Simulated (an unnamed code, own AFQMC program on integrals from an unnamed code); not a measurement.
# BO+ (singlet): quantum Monte Carlo beside coupled cluster, aug-cc-pVDZ

How near does AFQMC come to the top of the ladder for BO+ (singlet)?

The runs use the unnamed code, Gaussian basis, and an in-house AFQMC program on its integrals; all values are calculated; aug-cc-pVDZ, frozen cores.

The runs, in order: PBE (unrestricted); CCSD(T) on RHF; r2SCAN (unrestricted); PBE0 (unrestricted); B3LYP (unrestricted); wB97M-V (unrestricted); CCSDT(Q) on RHF; B2PLYP (unrestricted); CCSDTQ on RHF; CCSD(T) on RHF; CCSD(T) on RHF; PBE (unrestricted); r2SCAN (unrestricted); PBE0 (unrestricted); B3LYP (unrestricted); wB97M-V (unrestricted); B2PLYP (unrestricted); Phaseless AFQMC, CISD trial on RHF; Phaseless AFQMC, CISD trial on RHF; Free-projection AFQMC, single-determinant trial on RHF; UHF; CCSD(T) on UHF; CCSDT(Q) on UHF; CCSDTQ on UHF; Phaseless AFQMC, CISD trial on UHF; Phaseless AFQMC, CISD trial on UHF; Free-projection AFQMC, single-determinant trial on UHF.

**1. The geometry**

The geometry is a PBE0/def2-TZVP stationary point (not a proven minimum) of the parent state, kept for this charge and spin.

2 atoms, charge 1, spin multiplicity 1.

Atoms are counted from 1 here; the program's logs count them from 0.

Bond lengths: B1–O2 1.201 Å.

**2. PBE (unrestricted)**

Contents of in.yaml:

```yaml
crystal:
  periodic: [false, false, false]
  atoms:
    - {symbol: B, position_ang: [0.000000, 0.000000, 0.000000]}
    - {symbol: O, position_ang: [0.000000, 0.000000, 1.200581]}
basis:
  gaussian: {orbitals: aug-cc-pVDZ}
total_charge: 1
magnetization: {spin_polarized: true, initial_magnetization: 0}
hamiltonian: {xc: {name: PBE}}
output: {orbitals: {seedname: orbitals}}
```

Started as:

```console
> dft run in.yaml --threads 1 --pin off --events-out ev --progress --plain --max-ram 8192MiB --backend cpu
```

The program printed, shortened:

```text
Functional definition: PBE
  name "PBE"
  cite "Perdew, Burke & Ernzerhof, Phys. Rev. Lett. 77, 3865 (1996) doi:10.1103/PhysRevLett.77.3865"
  parent pbe
[...]
356 factors; their error is unknown
[...]
mean field -2705.95067960 eV, -99.4418533159 hartree, gradient 8.0e-6 eV, S^2 0.004884; 13 other end points of the search recorded, 0 dependent functions left out
reference -2705.95071051 eV, -99.4418544521 hartree; 6, 6 occupied and 40, 40 virtual orbitals, 356 factors
Total energy: -2705.95071051 eV, -99.4418544521 hartree
```

Run time: 3.2 s. Hardware: 1 thread of AMD EPYC 7R13 (Zen 3), shared host; peak memory 1.6 GiB.

From the report: ⟨S²⟩ of the determinant 0.005 (pure singlet: 0.00).

**3. CCSD(T) on RHF**

Contents of in.yaml:

```yaml
crystal:
  periodic: [false, false, false]
  atoms:
    - {symbol: B, position_ang: [0.000000, 0.000000, 0.000000]}
    - {symbol: O, position_ang: [0.000000, 0.000000, 1.200581]}
basis:
  gaussian: {orbitals: aug-cc-pVDZ}
total_charge: 1
magnetization: {spin_polarized: false}
correlation: {method: ccsd_t, electrons: outside_noble_gas, hamiltonian_folder: ham}
```

Started as:

```console
> dft run in.yaml --threads 1 --pin off --events-out ev --progress --plain --max-ram 24576MiB --backend cuda --devices 0, --max-vram 18GiB
```

The program printed, shortened:

```text
Functional definition: HF
  name "HF"
  cite "Fock, Z. Phys. 61, 126 (1930) doi:10.1007/BF01340294"
  parent pbe
[...]
449 factors; integrals over basis functions are off by at most 6.3e-4 eV
[...]
mean field -2694.99541820 eV, -99.0392548852 hartree, gradient 2.6e-6 eV, S^2 0.000000; 3 other end points of the search recorded, 0 dependent functions left out
2 core orbitals not correlated: weight in the atoms' cores, before any rotation towards them, 1.000 or more for the frozen orbitals, at most 0.000 for the correlated occupied ones
reference -2694.99541820 eV, -99.0392548852 hartree; 4, 4 occupied and 40, 40 virtual orbitals, 449 factors
second order -7.38634625 eV of doubles, -0.00000000 eV of singles
cycle   1  -6.73255434 eV  change    6.5e-1 eV  update   1.5e-1
[...]
cycle  12  -7.26611916 eV  change   -2.4e-6 eV  update   3.1e-6
perturbative correction -0.39218879 eV, -0.0144126722 hartree
Total energy: -2702.65372615 eV, -99.3206925114 hartree
```

Run time: 3.9 s. Hardware: 1 × NVIDIA H100 80GB HBM3 with 1 thread of AMD EPYC 7R13 (Zen 3), shared host; peak host memory 1.6 GiB.

From the report: correlation -7.6583 eV; T1 0.055; largest double amplitude 0.07.

This run also writes the integrals to the folder ham.

**4. r2SCAN (unrestricted)**

Edit in.yaml of step 3 so:

```diff
@@ -8,3 +8,3 @@
 total_charge: 1
-magnetization: {spin_polarized: false}
-correlation: {method: ccsd_t, electrons: outside_noble_gas, hamiltonian_folder: ham}
+magnetization: {spin_polarized: true, initial_magnetization: 0}
+hamiltonian: {xc: {name: r2SCAN}}
```

Started as:

```console
> dft run in.yaml --threads 1 --pin off --events-out ev --progress --plain --max-ram 8192MiB --backend cpu
```

The program printed, shortened:

```text
Functional definition: r2SCAN
  name "r2SCAN"
  cite "Furness, Kaplan, Ning, Perdew & Sun, J. Phys. Chem. Lett. 11, 8208 (2020) doi:10.1021/acs.jpclett.0c02405"
  cite "Furness, Kaplan, Ning, Perdew & Sun, J. Phys. Chem. Lett. 11, 9248 (2020) doi:10.1021/acs.jpclett.0c03077"
  parent r2scan
[...]
356 factors; their error is unknown
[...]
mean field -2707.46695400 eV, -99.4975753726 hartree, gradient 9.8e-6 eV, S^2 0.122149; 6 other end points of the search recorded, 0 dependent functions left out
reference -2707.46696566 eV, -99.4975758011 hartree; 6, 6 occupied and 40, 40 virtual orbitals, 356 factors
Total energy: -2707.46696566 eV, -99.4975758011 hartree
```

It took 3.4 s on 1 thread of AMD EPYC 7R13 (Zen 3), shared host; peak memory 1.6 GiB.

From the report: ⟨S²⟩ of the determinant 0.122 (pure singlet: 0.00).

**5. PBE0 (unrestricted)**

Edit in.yaml of step 4 so:

```diff
@@ -9,2 +9,3 @@
 magnetization: {spin_polarized: true, initial_magnetization: 0}
-hamiltonian: {xc: {name: r2SCAN}}
+hamiltonian: {xc: {name: PBE0}}
+output: {orbitals: {seedname: orbitals}}
```

The command is unchanged.

The program printed, shortened:

```text
Functional definition: PBE0
  name "PBE0"
  cite "Adamo & Barone, J. Chem. Phys. 110, 6158 (1999) doi:10.1063/1.478522"
  cite "Perdew, Burke & Ernzerhof, Phys. Rev. Lett. 77, 3865 (1996) doi:10.1103/PhysRevLett.77.3865"
  parent pbe
[...]
367 factors; their error is unknown
[...]
mean field -2705.65093646 eV, -99.4308379589 hartree, gradient 4.0e-6 eV, S^2 0.000000; 2 other end points of the search recorded, 0 dependent functions left out
reference -2705.65095912 eV, -99.4308387915 hartree; 6, 6 occupied and 40, 40 virtual orbitals, 367 factors
Total energy: -2705.65095912 eV, -99.4308387915 hartree
```

Run time: 1 s. Hardware: 1 thread of AMD EPYC 7R13 (Zen 3), shared host; peak memory 1.6 GiB.

From the report: ⟨S²⟩ of the determinant 0.000 (pure singlet: 0.00).

**6. B3LYP (unrestricted)**

Edit in.yaml of step 5 so:

```diff
@@ -9,3 +9,2 @@
 magnetization: {spin_polarized: true, initial_magnetization: 0}
-hamiltonian: {xc: {name: PBE0}}
-output: {orbitals: {seedname: orbitals}}
+hamiltonian: {xc: {name: B3LYP}}
```

Launched as before.

The program printed, shortened:

```text
Functional definition: B3LYP
  name "B3LYP"
  cite "Stephens, Devlin, Chabalowski & Frisch, J. Phys. Chem. 98, 11623 (1994) doi:10.1021/j100096a001"
  cite "Becke, Phys. Rev. A 38, 3098 (1988) doi:10.1103/PhysRevA.38.3098"
  cite "Lee, Yang & Parr, Phys. Rev. B 37, 785 (1988) doi:10.1103/PhysRevB.37.785"
  cite "Vosko, Wilk & Nusair, Can. J. Phys. 58, 1200 (1980) doi:10.1139/p80-159"
[...]
356 factors; their error is unknown
[...]
mean field -2708.94276443 eV, -99.5518104053 hartree, gradient 9.8e-6 eV, S^2 0.016329; 5 other end points of the search recorded, 0 dependent functions left out
reference -2708.94293715 eV, -99.5518167527 hartree; 6, 6 occupied and 40, 40 virtual orbitals, 356 factors
Total energy: -2708.94293715 eV, -99.5518167527 hartree
```

It took 2 s on 1 thread of AMD EPYC 7R13 (Zen 3), shared host; peak memory 1.6 GiB.

From the report: ⟨S²⟩ of the determinant 0.016 (pure singlet: 0.00).

**7. wB97M-V (unrestricted)**

Edit in.yaml of step 6 so:

```diff
@@ -9,2 +9,3 @@
 magnetization: {spin_polarized: true, initial_magnetization: 0}
-hamiltonian: {xc: {name: B3LYP}}
+hamiltonian: {xc: {name: wB97M-V}}
+output: {orbitals: {seedname: orbitals}}
```

Launched as before.

The program printed, shortened:

```text
Functional definition: wB97M-V
  name "wB97M-V"
  cite "Mardirossian & Head-Gordon, J. Chem. Phys. 144, 214110 (2016) doi:10.1063/1.4952647"
  cite "Becke, J. Chem. Phys. 107, 8554 (1997) doi:10.1063/1.475007"
  cite "Vydrov & Van Voorhis, J. Chem. Phys. 133, 244103 (2010) doi:10.1063/1.3521275"
  # Of w^i u^j: cxij and so on, Table III.
[...]
  gx(w, u) = 1 - cx + cx01*u + cx10*w
[...]
      + integral(e_c_pw_mod_opposite_spin*gos(b97_w_opposite, b97_u_opposite)) + vv10(b, c)
356 factors; their error is unknown
173 factors; integrals over basis functions are off by at most 7.2e-6 eV
[...]
mean field -2708.31496351 eV, -99.5287391473 hartree, gradient 1.0e-5 eV, S^2 0.000000; 1 other end points of the search recorded, 0 dependent functions left out
reference -2708.31499879 eV, -99.5287404437 hartree; 6, 6 occupied and 40, 40 virtual orbitals, 356 factors
Total energy: -2708.31499879 eV, -99.5287404437 hartree
```

Wall time 3.4 s (1 thread of AMD EPYC 7R13 (Zen 3), shared host); peak memory 1.6 GiB.

From the report: ⟨S²⟩ of the determinant 0.000 (pure singlet: 0.00).

**8. CCSDT(Q) on RHF**

Contents of in.yaml:

```yaml
crystal:
  periodic: [false, false, false]
  atoms:
    - {symbol: B, position_ang: [0.000000, 0.000000, 0.000000]}
    - {symbol: O, position_ang: [0.000000, 0.000000, 1.200581]}
basis:
  gaussian: {orbitals: aug-cc-pVDZ}
total_charge: 1
magnetization: {spin_polarized: false}
correlation: {method: ccsdt_q, electrons: outside_noble_gas}
```

Started as:

```console
> dft run in.yaml --threads 1 --pin off --events-out ev --progress --plain --max-ram 24576MiB --backend cuda --devices 0, --max-vram 18GiB
```

The program printed, shortened:

```text
Functional definition: HF
  name "HF"
  cite "Fock, Z. Phys. 61, 126 (1930) doi:10.1007/BF01340294"
  parent pbe
[...]
729 factors; integrals over basis functions are off by at most 1.1e-7 eV
[...]
a density is far from that of the atoms, so the factors are made again for it
748 factors; integrals over basis functions are off by at most 9.9e-8 eV
[...]
reference -2694.99544219 eV, -99.0392557668 hartree; 4, 4 occupied and 40, 40 virtual orbitals, 748 factors
second order -7.38635368 eV of doubles, -0.00000000 eV of singles
cycle   1  -6.73255376 eV  change    6.5e-1 eV  update   1.6e-1
[...]
cycle  18  -7.69758857 eV  change    8.2e-7 eV  update   4.8e-7
perturbative correction -0.06079295 eV, -0.0022340996 hartree
Total energy: -2702.75382371 eV, -99.3243710289 hartree
```

Wall time 11 s (1 × NVIDIA H100 80GB HBM3 with 1 thread of AMD EPYC 7R13 (Zen 3), shared host); peak host memory 1.6 GiB.

From the report: correlation -7.7584 eV; T1 0.060; largest double amplitude 0.09.

**9. B2PLYP (unrestricted)**

Edit in.yaml of step 8 so:

```diff
@@ -8,3 +8,4 @@
 total_charge: 1
-magnetization: {spin_polarized: false}
-correlation: {method: ccsdt_q, electrons: outside_noble_gas}
+magnetization: {spin_polarized: true, initial_magnetization: 0}
+hamiltonian: {xc: {name: B2PLYP}}
+correlation: {electrons: outside_noble_gas}
```

Started as:

```console
> dft run in.yaml --threads 1 --pin off --events-out ev --progress --plain --max-ram 8192MiB --backend cpu
```

The program printed, shortened:

```text
Functional definition: B2PLYP
  name "B2PLYP"
  cite "Grimme, J. Chem. Phys. 124, 034108 (2006) doi:10.1063/1.2148954"
  cite "Becke, Phys. Rev. A 38, 3098 (1988) doi:10.1103/PhysRevA.38.3098"
  cite "Lee, Yang & Parr, Phys. Rev. B 37, 785 (1988) doi:10.1103/PhysRevB.37.785"
[...]
449 factors; integrals over basis functions are off by at most 6.3e-4 eV
[...]
mean field -2704.38964779 eV, -99.3844864553 hartree, gradient 1.3e-6 eV, S^2 1.010151; 9 other end points of the search recorded, 0 dependent functions left out
2 core orbitals not correlated: weight in the atoms' cores, before any rotation towards them, 1.000 or more for the frozen orbitals, at most 0.000 for the correlated occupied ones
reference -2704.38975273 eV, -99.3844903117 hartree; 4, 4 occupied and 40, 40 virtual orbitals, 449 factors
second order -5.67781149 eV of doubles, -0.00000000 eV of singles
Total energy: -2705.92276183 eV, -99.4408273571 hartree
```

Wall time 3.9 s (1 thread of AMD EPYC 7R13 (Zen 3), shared host); peak memory 1.6 GiB.

From the report: ⟨S²⟩ of the determinant 1.010 (pure singlet: 0.00). The determinant is far from a pure spin state, so its energy mixes those of several spin states (harmless only where they are near-degenerate, as at dissociation).

**10. CCSDTQ on RHF**

Contents of in.yaml:

```yaml
crystal:
  periodic: [false, false, false]
  atoms:
    - {symbol: B, position_ang: [0.000000, 0.000000, 0.000000]}
    - {symbol: O, position_ang: [0.000000, 0.000000, 1.200581]}
basis:
  gaussian: {orbitals: aug-cc-pVDZ}
total_charge: 1
magnetization: {spin_polarized: false}
correlation: {method: ccsdtq, electrons: outside_noble_gas}
```

Started as:

```console
> dft run in.yaml --threads 1 --pin off --events-out ev --progress --plain --max-ram 24576MiB --backend cuda --devices 0, --max-vram 18GiB
```

The program printed, shortened:

```text
Functional definition: HF
  name "HF"
  cite "Fock, Z. Phys. 61, 126 (1930) doi:10.1007/BF01340294"
  parent pbe
[...]
729 factors; integrals over basis functions are off by at most 1.1e-7 eV
[...]
a density is far from that of the atoms, so the factors are made again for it
748 factors; integrals over basis functions are off by at most 9.9e-8 eV
[...]
2 core orbitals not correlated: weight in the atoms' cores, before any rotation towards them, 1.000 or more for the frozen orbitals, at most 0.000 for the correlated occupied ones
reference -2694.99544219 eV, -99.0392557668 hartree; 4, 4 occupied and 40, 40 virtual orbitals, 748 factors
second order -7.38635368 eV of doubles, -0.00000000 eV of singles
cycle   1  -6.73255376 eV  change    6.5e-1 eV  update   1.6e-1
[...]
cycle  21  -7.72706006 eV  change   -3.4e-7 eV  update   3.8e-7
Total energy: -2702.72250224 eV, -99.3232199864 hartree
```

It took 15 s on 1 × NVIDIA H100 80GB HBM3 with 1 thread of AMD EPYC 7R13 (Zen 3), shared host; peak host memory 1.6 GiB.

From the report: correlation -7.7271 eV; T1 0.056; largest double amplitude 0.09.

**11. CCSD(T) on RHF**

Contents of in.yaml:

```yaml
crystal:
  periodic: [false, false, false]
  atoms:
    - {symbol: B, position_ang: [0.000000, 0.000000, 0.000000]}
    - {symbol: O, position_ang: [0.000000, 0.000000, 1.200581]}
basis:
  gaussian: {orbitals: "def2-TZVPPD.json"}
total_charge: 1
magnetization: {spin_polarized: false}
correlation: {method: ccsd_t, electrons: outside_noble_gas}
```

The command is unchanged.

The program printed, shortened:

```text
Functional definition: HF
  name "HF"
  cite "Fock, Z. Phys. 61, 126 (1930) doi:10.1007/BF01340294"
  parent pbe
[...]
478 factors; integrals over basis functions are off by at most 1.3e-3 eV
[...]
mean field -2695.81569403 eV, -99.0693994661 hartree, gradient 2.0e-6 eV, S^2 0.000000; 3 other end points of the search recorded, 0 dependent functions left out
2 core orbitals not correlated: weight in the atoms' cores, before any rotation towards them, 1.000 or more for the frozen orbitals, at most 0.000 for the correlated occupied ones
reference -2695.81569403 eV, -99.0693994661 hartree; 4, 4 occupied and 71, 71 virtual orbitals, 478 factors
second order -8.64284545 eV of doubles, -0.00000000 eV of singles
cycle   1  -7.85894712 eV  change    7.8e-1 eV  update   1.5e-1
[...]
cycle  12  -8.41746317 eV  change   -3.0e-6 eV  update   3.3e-6
perturbative correction -0.52433285 eV, -0.0192688770 hartree
Total energy: -2704.75749006 eV, -99.3980044092 hartree
```

Run time: 4.2 s. Hardware: 1 × NVIDIA H100 80GB HBM3 with 1 thread of AMD EPYC 7R13 (Zen 3), shared host; peak host memory 1.6 GiB.

From the report: correlation -8.9418 eV; T1 0.052; largest double amplitude 0.07.

(Continued in part 2 of 3.)
